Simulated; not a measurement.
# Al2F (quartet): correlated methods under varied settings at a displaced geometry (v1)

Aim: run Al2F (quartet) at one geometry under a spread of methods and options, and see what each costs and gives.

Computed with an electronic-structure code, Gaussian basis. Level: the settings change from run to run.

32 further runs of the same task are left out: 11 for a known fault of the program, 9 that didn't finish, 12 set aside as unsound or not needed.

**1. The geometry**

The geometry is a PBE0/def2-TZVP stationary point (not a proven minimum) with its atoms shifted at random (size 0.040 Å).

3 atoms, charge 0, spin multiplicity 4.

Atoms are counted from 1 here; the program's logs count them from 0.

Bond lengths: Al1–Al2 2.349 Å, Al2–F3 1.691 Å. Angles: Al1–Al2–F3 177.1°.

**2. HF/cc-pVDZ**

Input file in.yaml:

```yaml
crystal:
  periodic: [false, false, false]
  atoms:
    - {symbol: Al, position_ang: [-0.015433, -0.009008, 2.129440]}
    - {symbol: Al, position_ang: [-0.016266, -0.025151, -0.219913]}
    - {symbol: F, position_ang: [0.031698, 0.034159, -1.909527]}
basis:
  gaussian: {orbitals: cc-pVDZ}
magnetization: {spin_polarized: true, initial_magnetization: 3}
hamiltonian: {xc: hf}
accuracy: high
output: {forces: true, orbitals: {seedname: orbitals}}
```

Started as:

```
$ dft run in.yaml --threads 1 --pin off --events-out ev --progress --plain --max-ram 2393MiB
```

The program printed:

```text
Functional definition: HF
  name "HF"
  cite "Fock, Z. Phys. 61, 126 (1930) doi:10.1007/BF01340294"
  parent pbe
  exchange = exact_x
  correlation = 0
961 factors; integrals over basis functions are off by at most 3.3e-9 eV
mean field evaluation 1: about -15869.3355 eV, gradient 1.9e1 eV
mean field evaluation 2: about -15869.3903 eV, gradient 1.9e1 eV
mean field evaluation 4: about -15871.5290 eV, gradient 2.7e0 eV
mean field evaluation 8: about -15871.7506 eV, gradient 3.2e-1 eV
mean field evaluation 16: about -15871.7593 eV, gradient 6.6e-6 eV
mean field evaluation 32: about -15871.3816 eV, gradient 1.9e0 eV
mean field -15871.75929251 eV, -583.2763957347 hartree, gradient 2.5e-8 eV, S^2 3.765568; 0 other end points of the search recorded, 0 dependent functions left out
the calculation of the forces begins
reference -15871.75929251 eV, -583.2763957347 hartree; 19, 16 occupied and 31, 34 virtual orbitals, 961 factors
Total energy: -15871.75929251 eV, -583.2763957347 hartree
Atom 0 at    -0.015433    -0.009008     2.129440 Å, force    -0.010635    -0.016023    -0.077584 eV/Å
Atom 1 at    -0.016266    -0.025151    -0.219913 Å, force     0.039739     0.055314    -0.428115 eV/Å
Atom 2 at     0.031698     0.034159    -1.909527 Å, force    -0.029105    -0.039290     0.505699 eV/Å
Dipole moment:    -0.012126    -0.015700     0.316129 e Å
```

Wall time 7.5 s (1 thread of Intel Xeon at 2.50GHz, shared host).

From the report: ⟨S²⟩ of the determinant 3.766 (pure quartet: 3.75).

**3. MP2 on ROHF/def2-SVP**

Input file in.yaml:

```yaml
crystal:
  periodic: [false, false, false]
  atoms:
    - {symbol: Al, position_ang: [-0.015433, -0.009008, 2.129440]}
    - {symbol: Al, position_ang: [-0.016266, -0.025151, -0.219913]}
    - {symbol: F, position_ang: [0.031698, 0.034159, -1.909527]}
basis:
  gaussian: {orbitals: def2-SVP, point_charges: [{charge: -1.00, position_ang: [3.373, -0.628, -0.371]}]}
magnetization: {spin_polarized: false, initial_magnetization: 3}
correlation: {method: mp2, electrons: valence}
```

Same command.

The program printed:

```text
Functional definition: HF
  name "HF"
  cite "Fock, Z. Phys. 61, 126 (1930) doi:10.1007/BF01340294"
  parent pbe
  exchange = exact_x
  correlation = 0
444 factors; integrals over basis functions are off by at most 8.2e-4 eV
mean field evaluation 1: about -15863.3335 eV, gradient 2.8e1 eV
mean field evaluation 2: about -15863.3598 eV, gradient 2.8e1 eV
mean field evaluation 4: about -15865.4302 eV, gradient 1.8e0 eV
mean field evaluation 8: about -15865.5592 eV, gradient 4.6e-1 eV
mean field evaluation 16: about -15865.5763 eV, gradient 2.4e-6 eV
mean field -15865.57628932 eV, -583.0491745587 hartree, gradient 2.5e-6 eV, S^2 3.750000; 0 other end points of the search recorded, 0 dependent functions left out
mean field evaluation 32: about -15864.1858 eV, gradient 5.5e0 eV
11 core orbitals not correlated: weight in the atoms' cores, before any rotation towards them, 1.000 or more for the frozen orbitals, at most 0.000 for the correlated occupied ones
reference -15865.57628932 eV, -583.0491745587 hartree; 8, 5 occupied and 31, 34 virtual orbitals, 444 factors
second order -7.07054037 eV of doubles, -0.02134560 eV of singles
Total energy: -15872.66817529 eV, -583.3097965608 hartree
```

Wall time 3.3 s (1 thread of Intel Xeon at 2.50GHz, shared host).

**4. CASSCF(3,10)/cc-pVDZ**

Input file in.yaml:

```yaml
crystal:
  periodic: [false, false, false]
  atoms:
    - {symbol: Al, position_ang: [-0.015433, -0.009008, 2.129440]}
    - {symbol: Al, position_ang: [-0.016266, -0.025151, -0.219913]}
    - {symbol: F, position_ang: [0.031698, 0.034159, -1.909527]}
basis:
  gaussian: {orbitals: cc-pVDZ}
magnetization: {spin_polarized: false, initial_magnetization: 3}
correlation: {active_space: {window: {electrons: 3, orbitals: 10}, states: [{multiplicity: 4, weights: [1, 1, 0.5]}]}}
```

The command is unchanged.

The program printed:

```text
Functional definition: HF
  name "HF"
  cite "Fock, Z. Phys. 61, 126 (1930) doi:10.1007/BF01340294"
  parent pbe
  exchange = exact_x
  correlation = 0
886 factors; integrals over basis functions are off by at most 1.5e-7 eV
mean field evaluation 1: about -15869.2828 eV, gradient 2.8e1 eV
mean field evaluation 2: about -15869.3177 eV, gradient 2.8e1 eV
mean field evaluation 4: about -15871.5650 eV, gradient 1.7e0 eV
mean field evaluation 8: about -15871.6818 eV, gradient 4.8e-1 eV
mean field evaluation 16: about -15871.7029 eV, gradient 2.6e-6 eV
mean field -15871.70288370 eV, -583.2743227493 hartree, gradient 3.0e-6 eV, S^2 3.750000; 0 other end points of the search recorded, 0 dependent functions left out
reference -15871.70288370 eV, -583.2743227493 hartree; 19, 16 occupied and 31, 34 virtual orbitals, 886 factors
state -15872.06625146 eV, -583.2876762682 hartree
state -15869.45042537 eV, -583.1915464324 hartree
state -15869.40214851 eV, -583.1897722906 hartree
Total energy: -15870.48710043 eV, -583.2296435384 hartree
```

Wall time 31 s (1 thread of Intel Xeon at 2.50GHz, shared host).

From the report: 120 determinants; active occupations (of the averaged states) 0.99, 0.81, 0.57, 0.57, 0.05, 0.01, 0.01, 0.00, 0.00, 0.00.

**5. CCSDT(Q)/6-31G**

Input file in.yaml:

```yaml
crystal:
  periodic: [false, false, false]
  atoms:
    - {symbol: Al, position_ang: [-0.015433, -0.009008, 2.129440]}
    - {symbol: Al, position_ang: [-0.016266, -0.025151, -0.219913]}
    - {symbol: F, position_ang: [0.031698, 0.034159, -1.909527]}
basis:
  gaussian: {orbitals: 6-31G}
magnetization: {spin_polarized: true, initial_magnetization: 3}
hamiltonian: {xc: {name: PBE0}}
correlation: {method: ccsdt_q, electrons: outside_noble_gas, diis_vectors: 2}
accuracy: high
```

The command is unchanged.

The program printed, shortened:

```text
Functional definition: PBE0
  name "PBE0"
  cite "Adamo & Barone, J. Chem. Phys. 110, 6158 (1999) doi:10.1063/1.478522"
  cite "Perdew, Burke & Ernzerhof, Phys. Rev. Lett. 77, 3865 (1996) doi:10.1103/PhysRevLett.77.3865"
  parent pbe
[...]
685 factors; integrals over basis functions are off by at most 3.1e-9 eV
[...]
mean field -15898.93468060 eV, -584.2750728271 hartree, gradient 5.5e-8 eV, S^2 3.754140; 2 other end points of the search recorded, 0 dependent functions left out
11 core orbitals not correlated: weight in the atoms' cores, before any rotation towards them, 1.000 or more for the frozen orbitals, at most 0.000 for the correlated occupied ones
reference -15869.11794334 eV, -583.1793279434 hartree; 8, 5 occupied and 16, 19 virtual orbitals, 685 factors
second order -5.01628199 eV of doubles, -0.29326999 eV of singles
cycle   1  -4.89352262 eV  change    4.0e-1 eV  update   1.2e-1
[...]
cycle  49  -5.37938274 eV  change    1.3e-9 eV  update  7.9e-10
perturbative correction -0.02315600 eV, -0.0008509672 hartree
Total energy: -15874.52048208 eV, -583.3778675799 hartree
```

Run time: 42 s. Hardware: 1 thread of Intel Xeon at 2.50GHz, shared host; peak memory 0.26 GiB.

From the report: ⟨S²⟩ of the determinant 3.754 (pure quartet: 3.75); correlation -5.4025 eV; T1 0.018; largest double amplitude 0.09. The orbitals are Kohn-Sham ones, so correlation energy and T1 don't compare with those on Hartree-Fock orbitals.

**6. The runs in one table**

Where basis and cores are those of an earlier UCCSDT(Q)/cc-pVDZ run (-15879.7203 eV), and the state is the same kind, the miss against it is given.

| level | correlated | functions | energy (eV) | from UCCSDT(Q) (meV) | time |
| --- | --- | --- | --- | --- | --- |
| HF/cc-pVDZ |  | 50 | -15871.7593 | 7961.0 | 7.5 s |
| MP2 on ROHF/def2-SVP (beside a point charge) | valence | 50 | -15872.6682 |  | 3.3 s |
| CASSCF(3,10)/cc-pVDZ (mean of several states) |  | 50 | -15870.4871 |  | 31 s |
| CCSDT(Q)/6-31G (on PBE0 orbitals) | outside noble gas | 35 | -15874.5205 |  | 42 s |

**7. Results**

```
quantity                                                value
    runs                                                    4
quickest  MP2 on ROHF/def2-SVP (beside a point charge), 3.3 s
 slowest              CCSDT(Q)/6-31G (on PBE0 orbitals), 42 s
```

What this shows: Total energies in different bases, with other cores or another treatment of relativity can't be set against each other. CCSDT(Q)/6-31G (on PBE0 orbitals) took 13 times as long as MP2 on ROHF/def2-SVP (beside a point charge); the jobs differ in more than the method. Hartree-Fock, CASSCF and CASCI lack dynamic correlation by design.
